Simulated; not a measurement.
System: chalcopyrite AgInS2. Method: PBE0 (plane waves, PAW).

Run with plane-wave cutoff 460 eV, 6×6×6 k mesh, Fermi–Dirac smearing 0.01 eV, no spin polarisation, scalar-relativistic PAW data made under PBE.

Cell (relaxed with PBEsol):

AgInS$_{2}$ is modelled in the tetragonal space group I-42d (No. 122), the chalcopyrite structure, Pearson symbol tI16. Conventional cell: a = 5.8017 Å, b = 5.8017 Å, c = 11.3385 Å, α = 90.00°, β = 90.00°, γ = 90.00°. In on 4b has 4 S at 2.479 Å (tetrahedral). Ag on 4a is surrounded by 4 S at 2.508 Å (tetrahedral). S on 8d sees 2 In at 2.479 Å and 2 Ag at 2.508 Å (tetrahedral). (Neighbours: up to the widest gap in distance over summed covalent radii, below 1.35, at either atom; cation-cation and far metal-metal contacts left out.)
(The calculation used a cell of 8 atoms; values per cell refer to that cell.)

**Question.** What does this level give for the band gap?

**Answer.** 
band gap: 2.02 eV (on the SCF k mesh)

Measured, for comparison: band gap 1.87 eV (temperature not stated, no zero-point or thermal correction, direct or pseudo-direct at Γ; as tabulated in Ghosh et al. (2024), arXiv:2401.16805).

Note: cell and atoms aren't relaxed at this level (largest force component 0.45 eV/Å, pressure 1.8 GPa).

Spin–orbit coupling is not included.

Computed values are for the static lattice.
